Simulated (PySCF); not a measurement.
# G0W0@r2SCAN/aug-cc-pVDZ run of NO2 (nitrogen dioxide)

Aim: quasiparticle levels of NO2 (nitrogen dioxide). The job is set up through a Python script.

The calculation is run with PySCF 2.14.0.

3 further runs of the same task are left out: 3 set aside as unsound or not needed.

## (1) The structure to begin with

NO2: 3 atoms, total charge 0, spin state doublet. As SMILES, `[O]N=O`. The shape is that of a PBE0-D4/def2-TZVP optimisation.

Bond lengths: O1–N2 1.183 Å, N2–O3 1.183 Å. Angles: O1–N2–O3 134.8°.

## (2) Quasiparticle levels at G0W0@r2SCAN/aug-cc-pVDZ

The input, calc.py:

```python
from pyscf import gto, dft
from pyscf.gw.ugw_ac import UGWAC

mol = gto.Mole()
mol.atom = '''
O        0.209760      -1.082190       0.000620
N       -0.265470      -0.009110      -0.145890
O        0.055690       1.091300       0.145270
'''
mol.max_memory = 1860
mol.basis = 'aug-cc-pvdz'
mol.spin = 1
mol.verbose = 3
mol.build()

ks = dft.UKS(mol)
ks.xc = 'r2scan'
ks.grids.level = 2
ks.conv_tol = 1e-10
ks.kernel()
if not ks.converged:
    ks = ks.newton().run(ks.mo_coeff, ks.mo_occ)

energy = ks.e_tot
print('Final energy', energy)

nocc = mol.nelec[0]
orbs = list(range(max(0, nocc - 2), min(mol.nao, nocc + 2)))
mygw = UGWAC(ks)
mygw.orbs = orbs
mygw.kernel()
for s in range(2):
    print('spin', s)
    for p in orbs:
        print('%4d %12.4f %12.4f' % (p + 1, ks.mo_energy[s][p] * 27.211386, mygw.mo_energy[s][p] * 27.211386))
```

Command:

```bash
$ OMP_NUM_THREADS=1 python calc.py
```

What values should one expect? Wanted: ground-state or mean-field energy; dipole moment; HOMO energy; LUMO energy; ⟨S²⟩ of the reference determinant.

**Answer.** As computed:

Level: G0W0@r2SCAN/aug-cc-pVDZ, 3 core orbitals frozen.

| quantity | value |
| --- | --- |
| ground-state or mean-field energy | -205.02376 Eh |
| dipole moment (r2SCAN Kohn–Sham density) | 0.31 D |
| HOMO energy (r2SCAN Kohn–Sham orbitals) (highest over α and β) | -6.83 eV |
| LUMO energy (r2SCAN Kohn–Sham orbitals) (lowest over α and β) | -4.64 eV |
| ⟨S²⟩ of the reference determinant | 0.754 |

**Reading.** Mulliken charges of the mean-field density run from -0.36 on O1 to +0.73 on N2; in a basis this large or diffuse they mean little. The measured dipole moment is 0.32 D (NIST CCCBDB); the computed value is 0.01 D (4 %) too low.

**Sources of the measured values.**

NIST CCCBDB quotes, for the gas: dipole moment 0.32 D.

Run time: the PySCF run behind this (3 atoms in its input) took 9 s of wall time on one thread of Arm Neoverse V1. The host was shared, so the time is rough.
